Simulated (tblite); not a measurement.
# C5H5N (pyridine) at GFN2-xTB

Aim: vibrational wavenumbers of C5H5N (pyridine). The job is set up through a Python script.

The calculation is run with tblite 0.8.0.

14 further runs of the same task are left out: 14 set aside as unsound or not needed.

**What was measured.**

From NIST CCCBDB, for the gas: dipole moment 2.19 D.

The results are compared with them further down.

**1. The system as given**

The species is C5H5N (11 atoms), meant as a singlet with charge 0. SMILES: `c1ccncc1`. Geometry: optimised at GFN2-xTB.

Bond lengths: C1–C2 1.386 Å, C2–C3 1.387 Å, C3–N4 1.322 Å, N4–C5 1.322 Å, C1–C6 1.386 Å, C5–C6 1.387 Å, C1–H7 1.081 Å, C2–H8 1.079 Å, C3–H9 1.083 Å, C5–H10 1.083 Å, C6–H11 1.079 Å. Some angles: C1–C2–C3 118.2°, C2–C1–C6 118.7°, C2–C3–N4 123.4°, C3–N4–C5 118.1°, N4–C5–C6 123.4°, C1–C6–C5 118.2°, C1–C2–H8 121.1°, C3–C2–H8 120.7°, C2–C1–H7 120.7°, C6–C1–H7 120.7°.

**2. The harmonic vibrations at GFN2-xTB**

input.xyz reads:

```xyz
11

C     -0.667830    -0.765892    -0.614557
C     -0.422215    -0.966782     0.734441
C      0.364438    -0.040592     1.403122
N      0.891289     1.022182     0.820216
C      0.653374     1.207736    -0.466558
C     -0.118499     0.346414    -1.232163
H     -1.275867    -1.462826    -1.173844
H     -0.830431    -1.819780     1.254501
H      0.585449    -0.151828     2.456976
H      1.104595     2.090426    -0.901457
H     -0.284285     0.540941    -2.280666
```

script.py reads:

```python
"""GFN2-xTB harmonic vibrations"""
import json
import numpy as np
from tblite.interface import Calculator
from tblite.interface import symbols_to_numbers
from ase.data import atomic_masses

symbols = list(map(str, np.loadtxt("input.xyz", skiprows=2, usecols=0, dtype=str, ndmin=1)))
numbers = np.array(symbols_to_numbers(symbols))
positions = np.loadtxt("input.xyz", skiprows=2, usecols=(1, 2, 3), ndmin=2) / 0.5291772

calc = Calculator("GFN2-xTB", numbers, positions, charge=0, uhf=0)
calc.set("verbosity", 0)
calc.set("accuracy", 0.01)
result = calc.singlepoint()
h = 0.005  # bohr
n = positions.size
H, D = np.zeros((n, n)), np.zeros((n, 3))
for a in range(n):
    g, d = [], []
    for sign in (1, -1):
        x = positions.ravel().copy()
        x[a] += sign * h
        calc.update(x.reshape(-1, 3))
        y = calc.singlepoint()
        g.append(y.get('gradient').ravel())
        d.append(y.get('dipole'))
    H[a], D[a] = (g[0] - g[1]) / (2 * h), (d[0] - d[1]) / (2 * h)
mass = np.repeat(atomic_masses[numbers], 3)
H = (H + H.T) / 2 / np.sqrt(np.outer(mass, mass))
# project out translations and rotations
com = positions - atomic_masses[numbers] @ positions / atomic_masses[numbers].sum()
T = [np.tile(v, len(numbers)) for v in np.eye(3)] + [np.cross(com, v).ravel() for v in np.eye(3)]
U, sv, _ = np.linalg.svd((np.array(T) * np.sqrt(mass)).T)
Q = U[:, (sv > 1e-3 * sv.max()).sum():]
w, V = np.linalg.eigh(Q.T @ H @ Q)
freq = np.sign(w) * np.sqrt(np.abs(w)) * 5140.487
inten = (((Q @ V).T / np.sqrt(mass)) @ D) ** 2
inten = inten.sum(axis=1) * 974.88
print(f"E = {result.get('energy'):.8f} Eh, max gradient {np.abs(result.get('gradient')).max():.2e} Eh/bohr")
print("mode   frequency/cm^-1   IR/(km/mol)")
for i, (v, s) in enumerate(zip(freq, inten), 1):
    print(f"{i:4d} {v:14.2f} {s:14.3f}")
zpe = freq[freq > 0].sum() / 2 / 219474.63
print(f"imaginary modes: {(freq < -10).sum()}, zero-point energy {zpe:.6f} Eh = {zpe * 2625.4996:.4f} kJ/mol")
out = {k: np.asarray(result.get(k)).tolist() for k in ("energy", "gradient", "charges", "dipole", "orbital-energies", "orbital-occupations")}
out.update(symbols=symbols, positions=(positions * 0.529177210903).tolist(), frequencies=freq.tolist(), intensities=inten.tolist(), zpe=zpe)
json.dump(out, open("results.json", "w"))
```

Command:

```console
python script.py
```

The program printed:

```text
E = -16.15010842 Eh, max gradient 2.62e-05 Eh/bohr
mode   frequency/cm^-1   IR/(km/mol)
   1         326.55          0.000
   2         375.63          3.490
   3         581.11          3.843
   4         616.66          0.559
   5         687.19         16.308
   6         720.29          6.605
   7         891.87          0.000
   8         912.59          0.563
   9         925.60          0.000
  10         937.13          0.022
  11         985.84         11.983
  12        1080.70          1.093
  13        1098.14          1.000
  14        1101.47          3.743
  15        1165.49          0.002
  16        1207.78          2.107
  17        1274.94          1.566
  18        1283.76          1.341
  19        1409.25          7.120
  20        1449.79          6.811
  21        1573.85          8.975
  22        1582.00         45.129
  23        3054.19         26.158
  24        3054.67         36.159
  25        3068.55         22.012
  26        3089.92         69.652
  27        3093.03         23.010
imaginary modes: 0, zero-point energy 0.085541 Eh = 224.5869 kJ/mol
```

It took 1.1 s on 1 thread of Intel Xeon at 2.50GHz (Skylake/Cascade Lake), shared host.

**3. What came out**

At GFN2-xTB:

| quantity | value |
| --- | --- |
| total energy | -16.15011 Eh |
| dipole moment | 2.10 D |
| HOMO energy | -10.01 eV |
| LUMO energy | -6.80 eV |
| HOMO–LUMO gap | 3.21 eV |
| largest force on an atom | 0.002 eV/Å |
| lowest harmonic wavenumber | 327 cm⁻¹ |
| highest harmonic wavenumber | 3093 cm⁻¹ |
| zero-point energy | 224.6 kJ/mol |

All 27 modes are real, so the shape is a minimum at this level. Mulliken charges run from -0.22 on N4 to +0.06 on C3. The measured dipole moment is 2.19 D (NIST CCCBDB); the computed value is 0.09 D (4 %) too low.
